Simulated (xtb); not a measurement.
xtb input (GFN1-xTB):

```bash
xtb mol.xyz --gfn 1 --sp --chrg 0 --uhf 2
```
mol.xyz:
```
4

C     -0.67246682     0.01573693    -0.02266366
C      0.61858668    -0.17101379     0.20267637
H     -1.14942520     0.65547605    -0.76887108
H      1.47270601     0.27618510    -0.31120519
```

Output:

```
-----------------------------------------------------------
     |                   =====================                   |
     |                           x T B                           |
     |                   =====================                   |
     |                         S. Grimme                         |
     |          Mulliken Center for Theoretical Chemistry        |
     |                    University of Bonn                     |
      -----------------------------------------------------------

   xtb is free software: you can redistribute it and/or modify it under
   the terms of the GNU Lesser General Public License as published by
   the Free Software Foundation, either version 3 of the License, or
   (at your option) any later version.

   xtb is distributed in the hope that it will be useful,
   but WITHOUT ANY WARRANTY; without even the implied warranty of
   MERCHANTABILITY or FITNESS FOR A PARTICULAR PURPOSE.  See the
   GNU Lesser General Public License for more details.

   Cite this work as:
   * C. Bannwarth, E. Caldeweyher, S. Ehlert, A. Hansen, P. Pracht,
     J. Seibert, S. Spicher, S. Grimme, WIREs Comput. Mol. Sci., 2020, 11,
     e01493. DOI: 10.1002/wcms.1493

   for GFN2-xTB:
   * C. Bannwarth, S. Ehlert and S. Grimme., J. Chem. Theory Comput., 2019,
     15, 1652-1671. DOI: 10.1021/acs.jctc.8b01176
   for GFN1-xTB:
   * S. Grimme, C. Bannwarth, P. Shushkov, J. Chem. Theory Comput., 2017,
     13, 1989-2009. DOI: 10.1021/acs.jctc.7b00118
   for GFN0-xTB:
   * P. Pracht, E. Caldeweyher, S. Ehlert, S. Grimme, ChemRxiv, 2019, preprint.
     DOI: 10.26434/chemrxiv.8326202.v1
   for GFN-FF:
   * S. Spicher and S. Grimme, Angew. Chem. Int. Ed., 2020, 59, 15665-15673.
     DOI: 10.1002/anie.202004239

   for ALPB and GBSA implicit solvation:
   * S. Ehlert, M. Stahn, S. Spicher, S. Grimme, J. Chem. Theory Comput.,
     2021, 17, 4250-4261. DOI: 10.1021/acs.jctc.1c00471

   for ddCOSMO and CPCM-X implicit solvation:
   * M. Stahn, S. Ehlert, S. Grimme, J. Phys. Chem. A,
     2023, XX, XXXX-XXXX. DOI: 10.1021/acs.jpca.3c04382

   for DFT-D4:
   * E. Caldeweyher, C. Bannwarth and S. Grimme, J. Chem. Phys., 2017,
     147, 034112. DOI: 10.1063/1.4993215
   * E. Caldeweyher, S. Ehlert, A. Hansen, H. Neugebauer, S. Spicher,
     C. Bannwarth and S. Grimme, J. Chem. Phys., 2019, 150, 154122.
     DOI: 10.1063/1.5090222
   * E. Caldeweyher, J.-M. Mewes, S. Ehlert and S. Grimme, Phys. Chem. Chem. Phys.
     2020, 22, 8499-8512. DOI: 10.1039/D0CP00502A

   for sTDA-xTB:
   * S. Grimme and C. Bannwarth, J. Chem. Phys., 2016, 145, 054103.
     DOI: 10.1063/1.4959605

   in the mass-spec context:
   * V. Asgeirsson, C. Bauer and S. Grimme, Chem. Sci., 2017, 8, 4879.
     DOI: 10.1039/c7sc00601b
   * J. Koopman and S. Grimme, ACS Omega 2019, 4, 12, 15120-15133.
     DOI: 10.1021/acsomega.9b02011

   for metadynamics refer to:
   * S. Grimme, J. Chem. Theory Comput., 2019, 155, 2847-2862
     DOI: 10.1021/acs.jctc.9b00143

   for SPH calculations refer to:
   * S. Spicher and S. Grimme, J. Chem. Theory Comput., 2021, 17, 1701-1714
     DOI: 10.1021/acs.jctc.0c01306

   for ONIOM refer to:
   * C. Plett, A. Katbashev, S. Ehlert, S. Grimme, M. Bursch,
     Phys. Chem. Chem. Phys., 2023, 25, 17860-17868. DOI: 10.1039/D3CP02178E

   for DIPRO refer to:
   * J. Kohn, N. Gildemeister, S. Grimme, D. Fazzi, A. Hansen,
     J. Chem. Phys., 2023, just accepted.

   for PTB refer to:
   * S. Grimme, M. Mueller, A. Hansen, J. Chem. Phys., 2023, 158, 124111.
     DOI: 10.1063/5.0137838

   with help from (in alphabetical order)
   P. Atkinson, C. Bannwarth, F. Bohle, G. Brandenburg, E. Caldeweyher
   M. Checinski, S. Dohm, S. Ehlert, S. Ehrlich, I. Gerasimov, C. Hölzer
   A. Katbashev, J. Kohn, J. Koopman, C. Lavigne, S. Lehtola, F. März, M. Müller,
   F. Musil, H. Neugebauer, J. Pisarek, C. Plett, P. Pracht, F. Pultar,
   J. Seibert, P. Shushkov, S. Spicher, M. Stahn, M. Steiner, T. Strunk,
   J. Stückrath, T. Rose, and J. Unsleber

   ID    Z sym.   atoms
    1    6 C      1, 2
    2    1 H      3, 4

           -------------------------------------------------
          |                Calculation Setup                |
           -------------------------------------------------

           -------------------------------------------------
          |                 G F N 1 - x T B                 |
           -------------------------------------------------

        Reference                      10.1021/acs.jctc.7b00118
      * Hamiltonian:
        H0-scaling (s, p, d)           1.850000    2.250000    2.000000
        zeta-weighting                 0.000000
      * Dispersion:
        s8                             2.400000
        a1                             0.630000
        a2                             5.000000
        s9                             0.000000
      * Repulsion:
        kExp                           1.500000
        rExp                           1.000000
      * Coulomb:
        alpha                          2.000000
        third order                    atomic
        anisotropic                    false
      * Halogen bond correction:
        rad-scale                      1.300000
        damping                        0.440000

          ...................................................
          :                      SETUP                      :
          :.................................................:
          :  # basis functions                  12          :
          :  # atomic orbitals                  12          :
          :  # shells                            8          :
          :  # electrons                        10          :
          :  # halogen bonds                     0          :
          :  max. iterations                   250          :
          :  Hamiltonian                  GFN1-xTB          :
          :  restarted?                      false          :
          :  GBSA solvation                  false          :
          :  PC potential                    false          :
          :  electronic temp.          300.0000000     K    :
          :  accuracy                    1.0000000          :
          :  -> integral cutoff          0.2500000E+02      :
          :  -> integral neglect         0.1000000E-07      :
          :  -> SCF convergence          0.1000000E-05 Eh   :
          :  -> wf. convergence          0.2000000E-04 e    :
          :  Broyden damping             0.4000000          :
          :  net charge                          0          :
          :  unpaired electrons                  2          :
          ...................................................

 iter      E             dE          RMSdq      gap      omega  full diag
   1     -5.1150675 -0.511507E+01  0.834E+00    2.57       0.0  T
   2     -5.1194315 -0.436401E-02  0.496E+00    2.50       1.0  T
   3     -5.1197196 -0.288070E-03  0.404E-01    2.43       1.0  T
   4     -5.1199415 -0.221895E-03  0.121E-02    2.46       4.1  T
   5     -5.1199417 -0.241571E-06  0.138E-04    2.46     361.4  T
   6     -5.1199417  0.256151E-11  0.334E-05    2.46    1498.9  T

   *** convergence criteria satisfied after 6 iterations ***

         #    Occupation            Energy/Eh            Energy/eV
      -------------------------------------------------------------
         1        2.0000           -0.6286671             -17.1069
         2        2.0000           -0.5740794             -15.6215
         3        2.0000           -0.5410131             -14.7217
         4        2.0000           -0.4500611             -12.2468
         5        1.0000           -0.4271402             -11.6231
         6        1.0000           -0.3347181              -9.1081 (HOMO)
         7                         -0.2443614              -6.6494 (LUMO)
         8                         -0.0982545              -2.6736
         9                         -0.0910794              -2.4784
        10                          0.2608805               7.0989
        11                          0.3286273               8.9424
        12                          0.6056995              16.4819
      -------------------------------------------------------------
                  HL-Gap            0.0903568 Eh            2.4587 eV
             Fermi-level           -0.3640702 Eh           -9.9069 eV

 transition dipole moment (au) for excitation:           5           6
     X       Y       Z
  -1.1536   0.1669  -0.2014  total (au/Debye):    1.183   3.007
 dE (eV)             :    2.515
 oscillator strength :  0.12192E+00

 SCC (total)                   0 d,  0 h,  0 min,  0.003 sec
 SCC setup                      ...        0 min,  0.000 sec (  4.370%)
 Dispersion                     ...        0 min,  0.000 sec (  2.112%)
 classical contributions        ...        0 min,  0.000 sec (  1.396%)
 integral evaluation            ...        0 min,  0.000 sec ( 14.939%)
 iterations                     ...        0 min,  0.001 sec ( 33.960%)
 molecular gradient             ...        0 min,  0.001 sec ( 18.888%)
 printout                       ...        0 min,  0.001 sec ( 23.855%)

         :::::::::::::::::::::::::::::::::::::::::::::::::::::
         ::                     SUMMARY                     ::
         :::::::::::::::::::::::::::::::::::::::::::::::::::::
         :: total energy              -5.038808084794 Eh    ::
         :: gradient norm              0.034284843083 Eh/a0 ::
         :: HOMO-LUMO gap              2.458733172653 eV    ::
         ::.................................................::
         :: SCC energy                -5.119941740193 Eh    ::
         :: -> electrostatic           0.000397646138 Eh    ::
         :: repulsion energy           0.081645999916 Eh    ::
         :: dispersion energy         -0.000512344516 Eh    ::
         :: halogen bond corr.         0.000000000000 Eh    ::
         :: add. restraining           0.000000000000 Eh    ::
         :: total charge              -0.000000000000 e     ::
         :::::::::::::::::::::::::::::::::::::::::::::::::::::

           -------------------------------------------------
          |                Property Printout                |
           -------------------------------------------------

    * Orbital Energies and Occupations

         #    Occupation            Energy/Eh            Energy/eV
      -------------------------------------------------------------
         1        2.0000           -0.6286671             -17.1069
         2        2.0000           -0.5740794             -15.6215
         3        2.0000           -0.5410131             -14.7217
         4        2.0000           -0.4500611             -12.2468
         5        1.0000           -0.4271402             -11.6231
         6        1.0000           -0.3347181              -9.1081 (HOMO)
         7                         -0.2443614              -6.6494 (LUMO)
         8                         -0.0982545              -2.6736
         9                         -0.0910794              -2.4784
        10                          0.2608805               7.0989
        11                          0.3286273               8.9424
        12                          0.6056995              16.4819
      -------------------------------------------------------------
                  HL-Gap            0.0903568 Eh            2.4587 eV
             Fermi-level           -0.3640702 Eh           -9.9069 eV

  Mulliken/CM5 charges         n(s)   n(p)   n(d)
     1C    -0.04841 -0.09911   1.201  2.848  0.000
     2C    -0.04841 -0.09911   1.201  2.848  0.000
     3H     0.04841  0.09911   0.952  0.000  0.000
     4H     0.04841  0.09911   0.952  0.000  0.000

Wiberg/Mayer (AO) data.
largest (>0.10) Wiberg bond orders for each atom

 ---------------------------------------------------------------------------
Note: The following floating-point exceptions are signalling: IEEE_DENORMAL
normal termination of xtb
     #   Z sym  total        # sym  WBO       # sym  WBO       # sym  WBO
 ---------------------------------------------------------------------------
     1   6 C    3.119 --     2 C    2.115     3 H    0.948
     2   6 C    3.119 --     1 C    2.115     4 H    0.948
     3   1 H    1.009 --     1 C    0.948
     4   1 H    1.009 --     2 C    0.948
 ---------------------------------------------------------------------------

Topologies differ in total number of bonds
Writing topology from bond orders to xtbtopo.mol

 dipole moment from electron density (au)
     X       Y       Z
   0.1059   0.3052  -0.3538  total (Debye):    1.218

           -------------------------------------------------
          | TOTAL ENERGY               -5.038808084794 Eh   |
          | GRADIENT NORM               0.034284843083 Eh/α |
          | HOMO-LUMO GAP               2.458733172653 eV   |
           -------------------------------------------------

------------------------------------------------------------------------
------------------------------------------------------------------------
 total:
 SCF:
```
